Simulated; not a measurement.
Diatomic AlH, closed-shell singlet (the spin of the measured ground state).

The constants come from a fifth-degree fit in 1/R (seven points, main isotopes). Runs in def2 and cc sets follow the lowest solution found near the PBE0 minimum. The singlet is held restricted. HF and MP2 rows in def2 and cc sets belong to the determinant that coupled cluster picked by its CCSD energy.

Correlated levels freeze the cores. CBS(a, b) extrapolates the correlation energy as X⁻³ and adds the Hartree–Fock energy of set b.

Programs: an electronic-structure code (Gaussian orbitals). Each number belongs to the level named beside it.

### Question
What bond length and harmonic frequency does B3LYP/def2-TZVPP give, and what D_e (from each atom's lowest state at the same level)?

### Answer
r_e = 1.661 Å, ω_e = 1638 cm⁻¹, D_e = 3.17 eV.

### Question
What bond length and harmonic frequency does SCS-MP2/aug-cc-pV(5+d)Z give?

### Answer
r_e = 1.644 Å, ω_e = 1722 cm⁻¹.

### Question
What bond length and harmonic frequency does CCSD(T)/CBS(aug-cc-pV(Q+d)Z, aug-cc-pV(5+d)Z) give?

### Answer
r_e = 1.650 Å, ω_e = 1688 cm⁻¹.

Measured for the ground state: r_e 1.6478 Å [Huber and Herzberg (1979), NIST Chemistry WebBook]. ω_e 1682.4 cm-1, ω_e x_e 29.051 cm-1, B_e 6.3938 cm-1, α_e 0.18705 cm-1 [Irikura, J. Phys. Chem. Ref. Data 36, 389 (2007)]. D_0 2.946 ± 0.14 eV (a handbook's tabulated 298 K bond energy less 3RT/2; such tables hold older values) [Luo, bond dissociation energies, CRC Handbook].

Doubts at one or more of the structures used: a restricted determinant that unrestricted orbitals would lower (SCS-MP2/aug-cc-pV(5+d)Z, CCSD(T)/CBS(aug-cc-pV(Q+d)Z, aug-cc-pV(5+d)Z)).

The program is an electronic-structure code.
